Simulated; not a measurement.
# C₆H₁₀: one molecule under many settings

How do the results and run time of C₆H₁₀ respond when the settings are drawn wide?

The runs use an electronic-structure code, Gaussian basis; the settings change from run to run.

### 1 The molecule

The structure was relaxed beforehand with PBE0-D4 in a triple-zeta def2 set.

SMILES `CC1=CCCC1`, 16 atoms, charge 0, spin multiplicity 1.

Atoms are counted from 1 here; the program's logs count them from 0.

Bond lengths: C1–C2 1.486 Å, C1–H7 1.096 Å, C1–H8 1.095 Å, C1–H9 1.091 Å, C2–C3 1.331 Å, C2–C6 1.506 Å, C3–C4 1.499 Å, C3–H10 1.085 Å, C4–C5 1.538 Å, C4–H11 1.094 Å, C4–H12 1.098 Å, C5–C6 1.534 Å, C5–H13 1.093 Å, C5–H14 1.091 Å, C6–H15 1.095 Å, C6–H16 1.099 Å. Angles: C2–C1–H7 110.9°, C2–C1–H8 111.0°, C2–C1–H9 111.7°, H7–C1–H8 106.5°, H7–C1–H9 108.2°, H8–C1–H9 108.3°, C1–C2–C3 127.5°, C1–C2–C6 121.7°, C3–C2–C6 110.8°, C2–C3–C4 112.6°, C2–C3–H10 124.3°, C4–C3–H10 123.1°, C3–C4–C5 102.8°, C3–C4–H11 113.2°, C3–C4–H12 110.5°, C5–C4–H11 112.4°, C5–C4–H12 111.8°, H11–C4–H12 106.2° and more.

### 2 r2SCAN50/def2-TZVPD

This run has D4 dispersion, the search for lower states set to full.

File in.yaml:

```yaml
crystal:
  periodic: [false, false, false]
  atoms:
    - {symbol: C, position_ang: [-0.182271, 0.154010, 2.196677]}
    - {symbol: C, position_ang: [0.039596, 0.038846, 0.731809]}
    - {symbol: C, position_ang: [1.204671, -0.027261, 0.091468]}
    - {symbol: C, position_ang: [1.038786, -0.203640, -1.388153]}
    - {symbol: C, position_ang: [-0.449466, 0.116406, -1.605394]}
    - {symbol: C, position_ang: [-1.108805, -0.082302, -0.234160]}
    - {symbol: H, position_ang: [-0.752842, -0.701724, 2.574092]}
    - {symbol: H, position_ang: [-0.768048, 1.047791, 2.436391]}
    - {symbol: H, position_ang: [0.759503, 0.204421, 2.745434]}
    - {symbol: H, position_ang: [2.173162, -0.005772, 0.579975]}
    - {symbol: H, position_ang: [1.694774, 0.445294, -1.975782]}
    - {symbol: H, position_ang: [1.281260, -1.233399, -1.682791]}
    - {symbol: H, position_ang: [-0.549924, 1.163427, -1.902746]}
    - {symbol: H, position_ang: [-0.905714, -0.488040, -2.391221]}
    - {symbol: H, position_ang: [-1.902353, 0.645720, -0.037101]}
    - {symbol: H, position_ang: [-1.572329, -1.073769, -0.138507]}
basis:
  gaussian: {orbitals: def2-TZVPD}
hamiltonian: {xc: {name: r2SCAN50}, dispersion: d4}
scf: {lower_state_search: full}
output: {forces: true}
```

The run is started by

```sh
> dft run in.yaml --threads 2 --pin off --events-out ev --progress --plain --max-ram 32768MiB --backend cuda --devices 0, --max-vram 18GiB
```

Output:

```text
Functional definition: r2SCAN50
  name "r2SCAN50"
  cite "Bursch, Neugebauer, Ehlert & Grimme, J. Chem. Phys. 156, 134105 (2022) doi:10.1063/5.0086040"
  cite "Furness, Kaplan, Ning, Perdew & Sun, J. Phys. Chem. Lett. 11, 8208 (2020) doi:10.1021/acs.jpclett.0c02405"
  cite "Furness, Kaplan, Ning, Perdew & Sun, J. Phys. Chem. Lett. 11, 9248 (2020) doi:10.1021/acs.jpclett.0c03077"
  parent r2scan
  parameter a = 0.5
  parameter k0 = 0.174
  parameter k1 = 0.065
  parameter a1 = 4.9479
  exchange = (1 - a)*r2scan_x(k0 = k0, k1 = k1, a1 = a1) + a*exact_x
  correlation = r2scan_c
1884 factors; their error is unknown
mean field evaluation 1: about -6374.4904 eV, gradient 5.7e1 eV
mean field evaluation 2: about -6376.3321 eV, gradient 5.0e1 eV
mean field evaluation 4: about -6382.3531 eV, gradient 2.1e0 eV
mean field evaluation 8: about -6382.3736 eV, gradient 2.6e-2 eV
mean field evaluation 16: about -6382.3747 eV, gradient 1.9e-4 eV
mean field -6382.37473314 eV, -234.5479453140 hartree, gradient 7.3e-5 eV, S^2 0.000000; 0 other end points of the search recorded, 0 dependent functions left out
the calculation of the forces begins
reference -6382.37474201 eV, -234.5479456399 hartree; 23, 23 occupied and 289, 289 virtual orbitals, 1884 factors
Total energy: -6382.48718548 eV, -234.5520778613 hartree
Atom 0 at    -0.182271     0.154010     2.196677 Å, force    -0.024063     0.008677     0.107387 eV/Å
Atom 1 at     0.039596     0.038846     0.731809 Å, force     0.381010    -0.037145    -0.297591 eV/Å
Atom 2 at     1.204671    -0.027261     0.091468 Å, force    -0.373555     0.016447     0.243144 eV/Å
Atom 3 at     1.038786    -0.203640    -1.388153 Å, force     0.006907    -0.035994    -0.049281 eV/Å
Atom 4 at    -0.449466     0.116406    -1.605394 Å, force    -0.002511     0.039177    -0.019552 eV/Å
Atom 5 at    -1.108805    -0.082302    -0.234160 Å, force    -0.037291    -0.028425     0.014137 eV/Å
Atom 6 at    -0.752842    -0.701724     2.574092 Å, force     0.165482     0.235170    -0.126834 eV/Å
Atom 7 at    -0.768048     1.047791     2.436391 Å, force     0.170721    -0.250457    -0.088054 eV/Å
Atom 8 at     0.759503     0.204421     2.745434 Å, force    -0.264151    -0.015484    -0.172221 eV/Å
Atom 9 at     2.173162    -0.005772     0.579975 Å, force    -0.296054    -0.004457    -0.133260 eV/Å
Atom 10 at     1.694774     0.445294    -1.975782 Å, force    -0.198028    -0.175304     0.178111 eV/Å
Atom 11 at     1.281260    -1.233399    -1.682791 Å, force    -0.080473     0.295527     0.096022 eV/Å
Atom 12 at    -0.549924     1.163427    -1.902746 Å, force     0.034445    -0.296465     0.097116 eV/Å
Atom 13 at    -0.905714    -0.488040    -2.391221 Å, force     0.133263     0.166430     0.232326 eV/Å
Atom 14 at    -1.902353     0.645720    -0.037101 Å, force     0.238151    -0.195407    -0.054708 eV/Å
Atom 15 at    -1.572329    -1.073769    -0.138507 Å, force     0.146148     0.277709    -0.026740 eV/Å
Dipole moment:    -0.050888    -0.013719     0.023725 e Å
```

Run time: 32 s. Hardware: 1 × H100 (card shared with other runs) with 2 threads of AMD EPYC 7R13, shared host; peak host memory 0.9 GiB.

Largest force 0.485 eV/Å, dipole 0.28 D.

### 3 RPA/pcseg-2

Options: atoms shaken by 0.15 Å, the search for lower states set to off.

File in.yaml:

```yaml
crystal:
  periodic: [false, false, false]
  atoms:
    - {symbol: C, position_ang: [-0.083407, 0.201706, 2.206580]}
    - {symbol: C, position_ang: [-0.047608, -0.084101, 0.725620]}
    - {symbol: C, position_ang: [1.173476, -0.109869, 0.325165]}
    - {symbol: C, position_ang: [0.987066, -0.180298, -1.636817]}
    - {symbol: C, position_ang: [-0.354625, -0.139130, -1.507044]}
    - {symbol: C, position_ang: [-1.002320, -0.077645, -0.350003]}
    - {symbol: H, position_ang: [-0.623031, -0.996005, 2.654346]}
    - {symbol: H, position_ang: [-0.860194, 1.187171, 2.537275]}
    - {symbol: H, position_ang: [0.550304, 0.240597, 2.455543]}
    - {symbol: H, position_ang: [2.277677, 0.116378, 0.915192]}
    - {symbol: H, position_ang: [1.738662, 0.436174, -2.000332]}
    - {symbol: H, position_ang: [1.189622, -1.078979, -1.669351]}
    - {symbol: H, position_ang: [-0.358221, 1.193874, -1.854103]}
    - {symbol: H, position_ang: [-0.817821, -0.265340, -2.362927]}
    - {symbol: H, position_ang: [-1.919934, 0.817405, -0.023708]}
    - {symbol: H, position_ang: [-1.554212, -1.175830, -0.120867]}
basis:
  gaussian: {orbitals: pcseg-2}
hamiltonian: {xc: {name: HF}}
correlation: {method: rpa}
scf: {lower_state_search: off}
```

The command is unchanged.

Output:

```text
Functional definition: HF
  name "HF"
  cite "Fock, Z. Phys. 61, 126 (1930) doi:10.1007/BF01340294"
  parent pbe
  exchange = exact_x
  correlation = 0
these checks for a lower state are left out or cut short: stability, starts, cluster_reference, orbital_swaps, neighbouring_geometries, increment
1833 factors; integrals over basis functions are off by at most 1.1e-3 eV
mean field evaluation 1: about -6317.5485 eV, gradient 5.1e1 eV
mean field evaluation 2: about -6317.9583 eV, gradient 5.1e1 eV
mean field evaluation 4: about -6325.3514 eV, gradient 5.8e0 eV
mean field evaluation 8: about -6325.4928 eV, gradient 4.7e-1 eV
mean field -6325.49431716 eV, -232.4576285817 hartree, gradient 8.7e-7 eV, S^2 0.000000; 0 other end points of the search recorded, 0 dependent functions left out
6 core orbitals not correlated: weight in the atoms' cores, before any rotation towards them, 1.000 or more for the frozen orbitals, at most 0.000 for the correlated occupied ones
reference -6325.49431716 eV, -232.4576285817 hartree; 17, 17 occupied and 297, 297 virtual orbitals, 1833 factors
Total energy: -6359.02509122 eV, -233.6898618004 hartree
Checks for a lower state left out: stability, starts, cluster_reference, orbital_swaps, neighbouring_geometries, increment
```

It took 23 s on 1 × H100 (card shared with other runs) with 2 threads of AMD EPYC 7R13, shared host; peak host memory 1.5 GiB.

### 4 revPBE/STO-3G

Options: D3(BJ) with three-body dispersion.

File in.yaml:

```yaml
crystal:
  periodic: [false, false, false]
  atoms:
    - {symbol: C, position_ang: [-0.182271, 0.154010, 2.196677]}
    - {symbol: C, position_ang: [0.039596, 0.038846, 0.731809]}
    - {symbol: C, position_ang: [1.204671, -0.027261, 0.091468]}
    - {symbol: C, position_ang: [1.038786, -0.203640, -1.388153]}
    - {symbol: C, position_ang: [-0.449466, 0.116406, -1.605394]}
    - {symbol: C, position_ang: [-1.108805, -0.082302, -0.234160]}
    - {symbol: H, position_ang: [-0.752842, -0.701724, 2.574092]}
    - {symbol: H, position_ang: [-0.768048, 1.047791, 2.436391]}
    - {symbol: H, position_ang: [0.759503, 0.204421, 2.745434]}
    - {symbol: H, position_ang: [2.173162, -0.005772, 0.579975]}
    - {symbol: H, position_ang: [1.694774, 0.445294, -1.975782]}
    - {symbol: H, position_ang: [1.281260, -1.233399, -1.682791]}
    - {symbol: H, position_ang: [-0.549924, 1.163427, -1.902746]}
    - {symbol: H, position_ang: [-0.905714, -0.488040, -2.391221]}
    - {symbol: H, position_ang: [-1.902353, 0.645720, -0.037101]}
    - {symbol: H, position_ang: [-1.572329, -1.073769, -0.138507]}
basis:
  gaussian: {orbitals: STO-3G}
hamiltonian: {xc: {name: revPBE}, dispersion: d3bjatm}
```

The run is started by

```sh
> dft run in.yaml --threads 2 --pin off --events-out ev --progress --plain --max-ram 32768MiB --backend cpu
```

Output:

```text
Functional definition: revPBE
  name "revPBE"
  cite "Zhang & Yang, Phys. Rev. Lett. 80, 890 (1998) doi:10.1103/PhysRevLett.80.890"
  cite "Perdew, Burke & Ernzerhof, Phys. Rev. Lett. 77, 3865 (1996) doi:10.1103/PhysRevLett.77.3865"
  parameter kappa = 1.245
  parameter beta = 0.06672455060314922
  exchange = pbe_x(kappa = kappa, mu = beta*pi^2/3)
  correlation = pbe_c(beta = beta)
563 factors; integrals over basis functions are off by at most 4.2e-5 eV
mean field evaluation 1: about -6307.2377 eV, gradient 4.9e0 eV
mean field evaluation 2: about -6307.0870 eV, gradient 8.2e0 eV
mean field evaluation 4: about -6307.2834 eV, gradient 6.7e-1 eV
mean field evaluation 8: about -6307.0876 eV, gradient 1.4e-2 eV
mean field -6307.08757545 eV, -231.7811933002 hartree, gradient 6.5e-5 eV, S^2 0.000000; 0 other end points of the search recorded, 0 dependent functions left out
reference -6307.08761034 eV, -231.7811945826 hartree; 23, 23 occupied and 17, 17 virtual orbitals, 563 factors
Total energy: -6308.01566668 eV, -231.8153000237 hartree
```

It took 0.96 s on 2 threads of AMD EPYC 7R13, shared host.

### 5 RPBE/x2c-TZVPPall

This run has charge +1, multiplicity 2, restricted open-shell orbitals, D3(BJ) dispersion, high accuracy.

Changes to in.yaml since step 4:

```diff
@@ -20,3 +20,7 @@
 basis:
-  gaussian: {orbitals: STO-3G}
-hamiltonian: {xc: {name: revPBE}, dispersion: d3bjatm}
+  gaussian: {orbitals: x2c-TZVPPall}
+total_charge: 1
+magnetization: {spin_polarized: false, initial_magnetization: 1}
+hamiltonian: {xc: {name: RPBE}, dispersion: d3bj}
+accuracy: high
+output: {forces: true}
```

The run is started by

```sh
> dft run in.yaml --threads 2 --pin off --events-out ev --progress --plain --max-ram 32768MiB --backend cuda --devices 0, --max-vram 18GiB
```

Output:

```text
Functional definition: RPBE
  name "RPBE"
  cite "Hammer, Hansen & Nørskov, Phys. Rev. B 59, 7413 (1999) doi:10.1103/PhysRevB.59.7413"
  cite "Perdew, Burke & Ernzerhof, Phys. Rev. Lett. 77, 3865 (1996) doi:10.1103/PhysRevLett.77.3865"
  parameter kappa = 0.804
  parameter beta = 0.06672455060314922
  exchange = rpbe_x(kappa = kappa, mu = beta*pi^2/3)
  correlation = pbe_c(beta = beta)
5882 factors; integrals over basis functions are off by at most 4.9e-8 eV
mean field evaluation 1: about -6358.2584 eV, gradient 9.8e1 eV
mean field evaluation 2: about -6358.2526 eV, gradient 9.8e1 eV
mean field evaluation 4: about -6379.1396 eV, gradient 3.2e1 eV
mean field evaluation 8: about -6381.8505 eV, gradient 9.1e-1 eV
mean field evaluation 16: about -6381.8517 eV, gradient 2.4e-3 eV
mean field evaluation 32: about -6381.1492 eV, gradient 3.4e0 eV
mean field -6381.85166466 eV, -234.5287229018 hartree, gradient 5.9e-8 eV, S^2 0.750000; 2 other end points of the search recorded, 0 dependent functions left out
the calculation of the forces begins
reference -6381.85166921 eV, -234.5287230689 hartree; 23, 22 occupied and 303, 304 virtual orbitals, 5882 factors
Total energy: -6383.56806201 eV, -234.5917993412 hartree
Relativity: scalar
Atom 0 at    -0.182271     0.154010     2.196677 Å, force     0.788396     0.023267    -0.364572 eV/Å
Atom 1 at     0.039596     0.038846     0.731809 Å, force    -4.410350    -0.033689     2.261569 eV/Å
Atom 2 at     1.204671    -0.027261     0.091468 Å, force     3.495143    -0.532538    -2.631536 eV/Å
Atom 3 at     1.038786    -0.203640    -1.388153 Å, force    -0.643666     0.827946     0.984688 eV/Å
Atom 4 at    -0.449466     0.116406    -1.605394 Å, force    -0.197022    -0.497082    -0.274343 eV/Å
Atom 5 at    -1.108805    -0.082302    -0.234160 Å, force     0.909392     0.606049    -0.116649 eV/Å
Atom 6 at    -0.752842    -0.701724     2.574092 Å, force    -0.284022    -0.162103    -0.026509 eV/Å
Atom 7 at    -0.768048     1.047791     2.436391 Å, force    -0.270586     0.167015    -0.020721 eV/Å
Atom 8 at     0.759503     0.204421     2.745434 Å, force     0.152565     0.020364     0.092897 eV/Å
Atom 9 at     2.173162    -0.005772     0.579975 Å, force     0.212436     0.057919     0.101129 eV/Å
Atom 10 at     1.694774     0.445294    -1.975782 Å, force     0.473712    -0.014684    -0.104474 eV/Å
Atom 11 at     1.281260    -1.233399    -1.682791 Å, force     0.227066    -0.364885    -0.069897 eV/Å
Atom 12 at    -0.549924     1.163427    -1.902746 Å, force    -0.011838     0.221247    -0.084645 eV/Å
Atom 13 at    -0.905714    -0.488040    -2.391221 Å, force    -0.047703    -0.051116    -0.099252 eV/Å
Atom 14 at    -1.902353     0.645720    -0.037101 Å, force    -0.260068     0.009157     0.255160 eV/Å
Atom 15 at    -1.572329    -1.073769    -0.138507 Å, force    -0.133455    -0.276867     0.097156 eV/Å
Dipole moment:     0.101306    -0.040084     0.111524 e Å
```

Wall time 27 s (1 × H100 (card shared with other runs) with 2 threads of AMD EPYC 7R13, shared host); peak host memory 1.5 GiB.

Largest force 4.957 eV/Å.

### 6 r2SCANh/6-31G

This run has density fitting with def2-universal-jkfit.

Changes to in.yaml since step 5:

```diff
@@ -20,7 +20,3 @@
 basis:
-  gaussian: {orbitals: x2c-TZVPPall}
-total_charge: 1
-magnetization: {spin_polarized: false, initial_magnetization: 1}
-hamiltonian: {xc: {name: RPBE}, dispersion: d3bj}
-accuracy: high
-output: {forces: true}
+  gaussian: {orbitals: 6-31G, fitting: {mean_field: def2-universal-jkfit}}
+hamiltonian: {xc: {name: r2SCANh}}
```

The run is started by

```sh
> dft run in.yaml --threads 2 --pin off --events-out ev --progress --plain --max-ram 32768MiB --backend cpu
```

Output:

```text
Functional definition: r2SCANh
  name "r2SCANh"
  cite "Bursch, Neugebauer, Ehlert & Grimme, J. Chem. Phys. 156, 134105 (2022) doi:10.1063/5.0086040"
  cite "Furness, Kaplan, Ning, Perdew & Sun, J. Phys. Chem. Lett. 11, 8208 (2020) doi:10.1021/acs.jpclett.0c02405"
  cite "Furness, Kaplan, Ning, Perdew & Sun, J. Phys. Chem. Lett. 11, 9248 (2020) doi:10.1021/acs.jpclett.0c03077"
  parent r2scan
  parameter a = 0.1
  parameter k0 = 0.174
  parameter k1 = 0.065
  parameter a1 = 4.9479
  exchange = (1 - a)*r2scan_x(k0 = k0, k1 = k1, a1 = a1) + a*exact_x
  correlation = r2scan_c
630 factors; integrals over basis functions are off by at most 4.2e-2 eV
mean field evaluation 1: about -6371.4264 eV, gradient 5.4e1 eV
mean field evaluation 2: about -6369.2219 eV, gradient 6.1e1 eV
mean field evaluation 4: about -6379.0670 eV, gradient 1.9e0 eV
mean field evaluation 8: about -6379.0879 eV, gradient 2.8e-1 eV
mean field evaluation 16: about -6379.0881 eV, gradient 2.0e-5 eV
mean field -6379.08807941 eV, -234.4271630171 hartree, gradient 2.0e-5 eV, S^2 0.000000; 0 other end points of the search recorded, 0 dependent functions left out
reference -6379.08808668 eV, -234.4271632843 hartree; 23, 23 occupied and 51, 51 virtual orbitals, 630 factors
Total energy: -6379.08808668 eV, -234.4271632843 hartree
```

It took 2.8 s on 2 threads of AMD EPYC 7R13, shared host.

### 7 B3LYP5/def2-mTZVP

This run has finite nuclei, high accuracy.

Changes to in.yaml since step 6:

```diff
@@ -20,3 +20,5 @@
 basis:
-  gaussian: {orbitals: 6-31G, fitting: {mean_field: def2-universal-jkfit}}
-hamiltonian: {xc: {name: r2SCANh}}
+  gaussian: {orbitals: def2-mTZVP, nuclear_model: gaussian}
+hamiltonian: {xc: {name: B3LYP5}}
+accuracy: high
+output: {forces: true}
```

Same command.

Output:

```text
Functional definition: B3LYP5
  name "B3LYP5"
  cite "Stephens, Devlin, Chabalowski & Frisch, J. Phys. Chem. 98, 11623 (1994) doi:10.1021/j100096a001"
  cite "Becke, Phys. Rev. A 38, 3098 (1988) doi:10.1103/PhysRevA.38.3098"
  cite "Lee, Yang & Parr, Phys. Rev. B 37, 785 (1988) doi:10.1103/PhysRevB.37.785"
  cite "Vosko, Wilk & Nusair, Can. J. Phys. 58, 1200 (1980) doi:10.1139/p80-159"
  parameter a0 = 0.2
  parameter ax = 0.72
  parameter ac = 0.81
  exchange = (1 - a0 - ax)*slater_x + ax*b88_x + a0*exact_x
  correlation = (1 - ac)*vwn5_c + ac*lyp_c
3206 factors; integrals over basis functions are off by at most 5.7e-9 eV
mean field evaluation 1: about -6366.9811 eV, gradient 7.9e1 eV
mean field evaluation 2: about -6353.2935 eV, gradient 1.1e2 eV
mean field evaluation 4: about -6381.9933 eV, gradient 6.6e0 eV
mean field evaluation 8: about -6382.3074 eV, gradient 8.9e-1 eV
mean field evaluation 16: about -6382.3095 eV, gradient 1.6e-4 eV
mean field -6382.30949694 eV, -234.5455479278 hartree, gradient 4.2e-8 eV, S^2 0.000000; 0 other end points of the search recorded, 0 dependent functions left out
the calculation of the forces begins
reference -6382.30954809 eV, -234.5455498074 hartree; 23, 23 occupied and 121, 121 virtual orbitals, 3206 factors
Total energy: -6382.30954809 eV, -234.5455498074 hartree
Atom 0 at    -0.182271     0.154010     2.196677 Å, force    -0.042755     0.015386     0.180889 eV/Å
Atom 1 at     0.039596     0.038846     0.731809 Å, force     0.102418     0.013933     0.075729 eV/Å
Atom 2 at     1.204671    -0.027261     0.091468 Å, force     0.175963     0.016135     0.160786 eV/Å
Atom 3 at     1.038786    -0.203640    -1.388153 Å, force     0.240875    -0.069766    -0.193114 eV/Å
Atom 4 at    -0.449466     0.116406    -1.605394 Å, force    -0.154296     0.081954    -0.293679 eV/Å
Atom 5 at    -1.108805    -0.082302    -0.234160 Å, force    -0.284891    -0.044839     0.072467 eV/Å
Atom 6 at    -0.752842    -0.701724     2.574092 Å, force     0.004726     0.006627     0.033737 eV/Å
Atom 7 at    -0.768048     1.047791     2.436391 Å, force     0.007001    -0.002394     0.034104 eV/Å
Atom 8 at     0.759503     0.204421     2.745434 Å, force    -0.018910     0.002940     0.024827 eV/Å
Atom 9 at     2.173162    -0.005772     0.579975 Å, force     0.006836    -0.000644    -0.013877 eV/Å
Atom 10 at     1.694774     0.445294    -1.975782 Å, force     0.009233    -0.013902    -0.010325 eV/Å
Atom 11 at     1.281260    -1.233399    -1.682791 Å, force     0.005278     0.003691    -0.020876 eV/Å
Atom 12 at    -0.549924     1.163427    -1.902746 Å, force    -0.010830    -0.013428    -0.019610 eV/Å
Atom 13 at    -0.905714    -0.488040    -2.391221 Å, force    -0.003115     0.012234    -0.009615 eV/Å
Atom 14 at    -1.902353     0.645720    -0.037101 Å, force    -0.015311    -0.013423    -0.006631 eV/Å
Atom 15 at    -1.572329    -1.073769    -0.138507 Å, force    -0.022224     0.005496    -0.014811 eV/Å
Dipole moment:    -0.045211    -0.013143     0.019013 e Å
```

Wall time 16 s (2 threads of AMD EPYC 7R13, shared host); peak memory 0.74 GiB.

Largest force 0.342 eV/Å, dipole 0.24 D.

### 8 RPA/STO-3G

Options: charge -1, multiplicity 2, density fitting with def2-universal-jkfit.

Changes to in.yaml since step 7:

```diff
@@ -20,5 +20,6 @@
 basis:
-  gaussian: {orbitals: def2-mTZVP, nuclear_model: gaussian}
-hamiltonian: {xc: {name: B3LYP5}}
-accuracy: high
-output: {forces: true}
+  gaussian: {orbitals: STO-3G, fitting: {mean_field: def2-universal-jkfit}}
+total_charge: -1
+magnetization: {spin_polarized: true, initial_magnetization: 1}
+hamiltonian: {xc: {name: PBE}}
+correlation: {method: rpa}
```

Launched as before.

Output:

```text
Functional definition: PBE
  name "PBE"
  cite "Perdew, Burke & Ernzerhof, Phys. Rev. Lett. 77, 3865 (1996) doi:10.1103/PhysRevLett.77.3865"
  parent pbe
  parameter kappa = 0.804
  parameter beta = 0.06672455060314922
  exchange = pbe_x(kappa = kappa, mu = beta*pi^2/3)
  correlation = pbe_c(beta = beta)
630 factors; integrals over basis functions are off by at most 3.8e-3 eV
mean field evaluation 1: about -6291.8467 eV, gradient 1.4e1 eV
mean field evaluation 2: about -6291.8495 eV, gradient 1.4e1 eV
mean field evaluation 4: about -6292.9769 eV, gradient 1.2e0 eV
mean field evaluation 8: about -6292.9854 eV, gradient 3.5e-2 eV
mean field evaluation 16: about -6292.9854 eV, gradient 3.1e-6 eV
mean field -6292.98540914 eV, -231.2629482471 hartree, gradient 3.1e-6 eV, S^2 0.751485; 0 other end points of the search recorded, 0 dependent functions left out
6 core orbitals not correlated: weight in the atoms' cores, before any rotation towards them, 1.000 or more for the frozen orbitals, at most 0.000 for the correlated occupied ones
reference -6257.73297842 eV, -229.9674453133 hartree; 18, 17 occupied and 16, 17 virtual orbitals, 630 factors
Total energy: -6273.35555706 eV, -230.5415644887 hartree
```

Wall time 2 s (2 threads of AMD EPYC 7R13, shared host).

⟨S²⟩ 0.751.

(Continued in part 2 of 2.)
